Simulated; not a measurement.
# The cluster ZrTe₂: a spread of methods and bases

Aim: run the cluster ZrTe₂ under a spread of inputs, and see what each costs and gives.

Method: the settings change from run to run; program: unnamed code, Gaussian basis.

3 further runs of the same task are left out: 3 set aside as unsound or not needed. Runs told in other sessions of the task aren't counted.

**1. The molecule**

An earlier PBE-D4 in a triple-zeta def2 set relaxation fixed the geometry. Zr, Te take a core potential in def2 sets; no spin-orbit term is included.

3 atoms, charge 0, spin multiplicity 1.

Atoms are counted from 1 here; the program's logs count them from 0.

Bond lengths: Zr1–Te2 2.565 Å, Zr1–Te3 2.565 Å. Angles: Te2–Zr1–Te3 108.6°.

Geometry (Å):

```xyz
3

Zr    0.1972   -0.4623   -0.8620
Te   -1.6286    1.3016   -0.4930
Te    1.4314   -0.8393    1.3550
```

**2. PBE0/def2-TZVP**

This run has charge -1, multiplicity 2.

in.yaml

```yaml
crystal:
  periodic: [false, false, false]
  atoms:
    - {symbol: Zr, position_ang: [0.197193, -0.462261, -0.862038]}
    - {symbol: Te, position_ang: [-1.628631, 1.301575, -0.492997]}
    - {symbol: Te, position_ang: [1.431438, -0.839314, 1.355035]}
basis:
  gaussian: {orbitals: def2-TZVP}
total_charge: -1
magnetization: {spin_polarized: true, initial_magnetization: 1}
hamiltonian: {xc: {name: PBE0}}
scf: {omitted_lower_state_checks: [starts]}
```

Command:

```bash
$ dft run in.yaml --threads 4 --pin off --events-out ev --progress --plain --max-ram 3916MiB
```

The log of the run:

```text
Functional definition: PBE0
  name "PBE0"
  cite "Adamo & Barone, J. Chem. Phys. 110, 6158 (1999) doi:10.1063/1.478522"
  cite "Perdew, Burke & Ernzerhof, Phys. Rev. Lett. 77, 3865 (1996) doi:10.1103/PhysRevLett.77.3865"
  parent pbe
  parameter a = 0.25
  parameter kappa = 0.804
  parameter beta = 0.06672455060314922
  exchange = (1 - a)*pbe_x(kappa = kappa, mu = beta*pi^2/3) + a*exact_x
  correlation = pbe_c(beta = beta)
these checks for a lower state are left out or cut short: starts
1275 factors; their error is unknown
mean field evaluation 1: about -15869.8613 eV, gradient 1.0e1 eV
mean field evaluation 2: about -15857.9847 eV, gradient 4.9e1 eV
mean field evaluation 4: about -15870.6833 eV, gradient 2.8e0 eV
mean field evaluation 8: about -15870.7283 eV, gradient 1.5e-1 eV
mean field evaluation 16: about -15871.0449 eV, gradient 4.8e-3 eV
mean field -15871.04492023 eV, -583.2501430377 hartree, gradient 1.1e-5 eV, S^2 0.764668; 0 other end points of the search recorded, 0 dependent functions left out
reference -15871.04494635 eV, -583.2501439979 hartree; 31, 30 occupied and 109, 110 virtual orbitals, 1275 factors
Total energy: -15871.04494635 eV, -583.2501439979 hartree
Checks for a lower state left out: starts
```

It took 5 s on 4 threads of Arm Neoverse V1, shared host.

⟨S²⟩ 0.765.

**3. B3LYP/def2-SVP**

Set apart from the defaults: atoms shaken by 0.08 Å, D4 dispersion, the search for lower states set to light.

in.yaml

```yaml
crystal:
  periodic: [false, false, false]
  atoms:
    - {symbol: Zr, position_ang: [0.174348, -0.421245, -0.895539]}
    - {symbol: Te, position_ang: [-1.583345, 1.205543, -0.425269]}
    - {symbol: Te, position_ang: [1.487627, -0.775373, 1.360519]}
basis:
  gaussian: {orbitals: def2-SVP}
hamiltonian: {xc: {name: B3LYP}, dispersion: d4}
scf: {lower_state_search: light}
```

Launched as before.

The log of the run:

```text
Functional definition: B3LYP
  name "B3LYP"
  cite "Stephens, Devlin, Chabalowski & Frisch, J. Phys. Chem. 98, 11623 (1994) doi:10.1021/j100096a001"
  cite "Becke, Phys. Rev. A 38, 3098 (1988) doi:10.1103/PhysRevA.38.3098"
  cite "Lee, Yang & Parr, Phys. Rev. B 37, 785 (1988) doi:10.1103/PhysRevB.37.785"
  cite "Vosko, Wilk & Nusair, Can. J. Phys. 58, 1200 (1980) doi:10.1139/p80-159"
  parameter a0 = 0.2
  parameter ax = 0.72
  parameter ac = 0.81
  exchange = (1 - a0 - ax)*slater_x + ax*b88_x + a0*exact_x
  correlation = (1 - ac)*vwn_rpa_c + ac*lyp_c
996 factors; integrals over basis functions are off by at most 2.8e-4 eV
mean field evaluation 1: about -15870.1081 eV, gradient 2.6e1 eV
mean field evaluation 2: about -15768.4234 eV, gradient 1.9e2 eV
mean field evaluation 4: about -15872.1492 eV, gradient 1.2e1 eV
mean field evaluation 8: about -15872.6354 eV, gradient 3.6e-1 eV
mean field evaluation 16: about -15872.6360 eV, gradient 5.5e-4 eV
mean field -15872.63603476 eV, -583.3086154182 hartree, gradient 7.3e-5 eV, S^2 0.000000; 0 other end points of the search recorded, 0 dependent functions left out
reference -15872.63625280 eV, -583.3086234311 hartree; 30, 30 occupied and 53, 53 virtual orbitals, 996 factors
Total energy: -15872.87925326 eV, -583.3175535335 hartree
```

Run time: 1.6 s. Hardware: 4 threads of Arm Neoverse V1, shared host.

**4. SPW92/def2-SVP**

This run has high accuracy.

in.yaml

```yaml
crystal:
  periodic: [false, false, false]
  atoms:
    - {symbol: Zr, position_ang: [0.197193, -0.462261, -0.862038]}
    - {symbol: Te, position_ang: [-1.628631, 1.301575, -0.492997]}
    - {symbol: Te, position_ang: [1.431438, -0.839314, 1.355035]}
basis:
  gaussian: {orbitals: def2-SVP}
hamiltonian: {xc: {name: SPW92}}
accuracy: high
scf: {omitted_lower_state_checks: [starts]}
output: {forces: true}
```

Same command.

The log of the run:

```text
Functional definition: SPW92
  name "SPW92"
  cite "Dirac, Proc. Camb. Phil. Soc. 26, 376 (1930) doi:10.1017/S0305004100016108"
  cite "Slater, Phys. Rev. 81, 385 (1951) doi:10.1103/PhysRev.81.385"
  cite "Perdew & Wang, Phys. Rev. B 45, 13244 (1992) doi:10.1103/PhysRevB.45.13244"
  exchange = slater_x
  correlation = pw_c
these checks for a lower state are left out or cut short: starts
1956 factors; integrals over basis functions are off by at most 1.9e-9 eV
mean field evaluation 1: about -15841.9063 eV, gradient 2.4e1 eV
mean field evaluation 2: about -15838.4837 eV, gradient 4.2e1 eV
mean field evaluation 4: about -15843.1671 eV, gradient 1.6e1 eV
mean field evaluation 8: about -15843.9965 eV, gradient 5.5e-1 eV
mean field evaluation 16: about -15843.9897 eV, gradient 5.7e-5 eV
mean field -15843.98965840 eV, -582.2558805043 hartree, gradient 6.8e-8 eV, S^2 0.000000; 0 other end points of the search recorded, 0 dependent functions left out
the calculation of the forces begins
reference -15843.98966175 eV, -582.2558806274 hartree; 30, 30 occupied and 53, 53 virtual orbitals, 1956 factors
Total energy: -15843.98966175 eV, -582.2558806274 hartree
Atom 0 at     0.197193    -0.462261    -0.862038 Å, force    -0.058619     0.137414     0.256253 eV/Å
Atom 1 at    -1.628631     1.301575    -0.492997 Å, force     0.204961    -0.191596    -0.022048 eV/Å
Atom 2 at     1.431438    -0.839314     1.355035 Å, force    -0.146342     0.054183    -0.234206 eV/Å
Dipole moment:     0.216259    -0.506955    -0.945385 e Å
Checks for a lower state left out: starts
```

It took 2.8 s on 4 threads of Arm Neoverse V1, shared host.

Largest force 0.297 eV/Å, dipole 5.26 D.

**5. B3LYP/def2-SVPD**

Set apart from the defaults: coordinates scaled by 0.92, D4 dispersion.

in.yaml

```yaml
crystal:
  periodic: [false, false, false]
  atoms:
    - {symbol: Zr, position_ang: [0.181418, -0.425280, -0.793075]}
    - {symbol: Te, position_ang: [-1.498340, 1.197449, -0.453557]}
    - {symbol: Te, position_ang: [1.316923, -0.772169, 1.246632]}
basis:
  gaussian: {orbitals: def2-SVPD}
hamiltonian: {xc: {name: B3LYP}, dispersion: d4}
scf: {omitted_lower_state_checks: [starts]}
output: {forces: true}
```

Same command.

The log of the run:

```text
Functional definition: B3LYP
  name "B3LYP"
  cite "Stephens, Devlin, Chabalowski & Frisch, J. Phys. Chem. 98, 11623 (1994) doi:10.1021/j100096a001"
  cite "Becke, Phys. Rev. A 38, 3098 (1988) doi:10.1103/PhysRevA.38.3098"
  cite "Lee, Yang & Parr, Phys. Rev. B 37, 785 (1988) doi:10.1103/PhysRevB.37.785"
  cite "Vosko, Wilk & Nusair, Can. J. Phys. 58, 1200 (1980) doi:10.1139/p80-159"
  parameter a0 = 0.2
  parameter ax = 0.72
  parameter ac = 0.81
  exchange = (1 - a0 - ax)*slater_x + ax*b88_x + a0*exact_x
  correlation = (1 - ac)*vwn_rpa_c + ac*lyp_c
these checks for a lower state are left out or cut short: starts
1207 factors; integrals over basis functions are off by at most 2.3e-4 eV
mean field evaluation 1: about -15869.7723 eV, gradient 2.5e1 eV
mean field evaluation 2: about -15868.1241 eV, gradient 3.6e1 eV
mean field evaluation 4: about -15871.6886 eV, gradient 7.4e0 eV
mean field evaluation 8: about -15871.9063 eV, gradient 1.3e-1 eV
mean field evaluation 16: about -15871.9064 eV, gradient 3.2e-5 eV
mean field -15871.90637022 eV, -583.2818007411 hartree, gradient 3.0e-5 eV, S^2 0.000000; 0 other end points of the search recorded, 0 dependent functions left out
the calculation of the forces begins
reference -15871.90660356 eV, -583.2818093160 hartree; 30, 30 occupied and 74, 74 virtual orbitals, 1207 factors
Total energy: -15872.15960173 eV, -583.2911068275 hartree
Atom 0 at     0.181418    -0.425280    -0.793075 Å, force     1.221448    -2.863323    -5.339612 eV/Å
Atom 1 at    -1.498340     1.197449    -0.453557 Å, force    -3.741133     3.621763     0.779294 eV/Å
Atom 2 at     1.316923    -0.772169     1.246632 Å, force     2.519685    -0.758439     4.560318 eV/Å
Dipole moment:     0.219783    -0.515217    -0.960792 e Å
Checks for a lower state left out: starts
```

Wall time 2.5 s (4 threads of Arm Neoverse V1, shared host).

Largest force 6.181 eV/Å, dipole 5.34 D.

**6. The runs in one table**

```csv
level,charge,multiplicity,geometry,functions,energy (eV),time
PBE0/def2-TZVP,-1,2,relaxed,140,-15871.045,5 s
B3LYP/def2-SVP,0,1,shaken,83,-15872.879,1.6 s
SPW92/def2-SVP,0,1,relaxed,83,-15843.990,2.8 s
B3LYP/def2-SVPD,0,1,scaled,104,-15872.160,2.5 s
```

**7. Results**

| quantity | value |
| --- | --- |
| runs | 4 |
| quickest | B3LYP/def2-SVP, 1.6 s |
| slowest | PBE0/def2-TZVP, 5 s |

In words: The runs differ in state or geometry as well as level, so their energies can't be set against each other. Run time spans a factor of 3, from B3LYP/def2-SVP to PBE0/def2-TZVP. The jobs differ in tasks and options as well as level. At the PBE-D4/def2-TZVP geometry and in the same state, the sound runs without point charges leave forces up to 0.30 eV/Å (SPW92/def2-SVP), against 6.2 eV/Å where the atoms were moved.
